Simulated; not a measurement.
SnAu (NiAs type, P6_3/mmc), LDA in a plane-wave PAW code, all energies at zero smearing, with the estimated change up to a 700 eV cutoff added, with one set of potentials and settings (totals compare only within such a set). Cell of 4 atoms (2 Sn, 2 Au): -37489.791 eV.

```csv
element,reference phase,E (eV/atom)
Sn,"I4_1/amd, 2 atoms in the cell",-5879.5359
Au,"Fm-3m, 1 atoms in the cell",-12864.9550
```

Formation energy per atom, worked out: (-37489.791 − 2×(-5879.5359) − 2×(-12864.9550))/4 = -0.202 eV/atom (-20 kJ per mol of atoms), at 0 K, without zero-point energy or fitted corrections.

Measured, for comparison: ΔH_f (eV/atom) -0.16 [room temperature; 298 K; as given in Amanda Wang, Ryan Kingsbury, Matthew McDermott et al., Scientific Reports (2021), doi:10.1038/s41598-021-94550-5] against -0.20. The calculation is for a static lattice.

The workflow started from a Materials Project entry (that database holds measured and hypothetical structures alike); the Crystallography Open Database files this formula in space group No. 194, but the cells were not matched. Its standing as an ambient phase is unchecked. The LDA relaxation kept the symmetry of its start; of distortions, only those at the zone centre were tested. The references are the lowest solids computed at this level, not always the standard phases. Scalar-relativistic: spin–orbit coupling is off unless named, which matters more the heavier the elements.

Potentials: the later of the program's two PAW sets.
